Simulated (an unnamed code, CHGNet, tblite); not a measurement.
# How well does each level of theory give the elastic constant C44 of diamond-structure Si?

Reference value: 80.2 GPa (measured, low temperature, no zero-point or thermal correction; as tabulated in Tanner et al. (2021), arXiv:2110.11888).

Problem. What do GFN1-xTB, CHGNet-r²SCAN, LDA, PBE, r²SCAN, PBE0, r²SCAN0, Hartree–Fock give, and how far is each from the reference?

Solution. 
```csv
level (code),value (GPa),cell (Å³/atom),difference (%)
GFN1-xTB (tblite),57.1,21.99,-29
CHGNet-r²SCAN (CHGNet),23.0,20.14,-71
LDA (unnamed code),75.5,19.70,-5.9
PBE (unnamed code),74.2,20.46,-7.5
r²SCAN (unnamed code),81.4,20.17,+1.5
PBE0 (unnamed code),82.1,20.08,+2.4
r²SCAN0 (unnamed code),85.8,19.97,+7.0
Hartree–Fock (unnamed code),99.3,20.86,+24
```

Nearest, and too close to rank firmly given doubts on the reference and the settings, and temperature and zero-point motion: r²SCAN (+1.5 %), PBE0 (+2.4 %), LDA (-5.9 %), r²SCAN0 (+7.0 %), PBE (-7.5 %). CHGNet-r²SCAN (-71 %) misses by most. Within 20 %: LDA, PBE, r²SCAN, PBE0, r²SCAN0. The least costly first-principles kind among them: DFT without exact exchange (LDA, PBE, r²SCAN).

The measured value isn't corrected to a static lattice, so vibrations enter the comparison.  GFN1-xTB: the method was fitted mainly to molecules. GFN1-xTB: the run uses a supercell at the zone centre in place of a k mesh. Each level is taken at its own relaxed cell. Cutoffs and k meshes differ between the levels. The unnamed code's density-functional and Hartree–Fock values are scalar-relativistic unless marked +SOC, with PAW data made under PBE.

Machine-learned potentials (CHGNet-r²SCAN) are trained on DFT data, which may include these solids.

Differences are worked out from the printed values.

The unnamed code is a program for electronic structure.
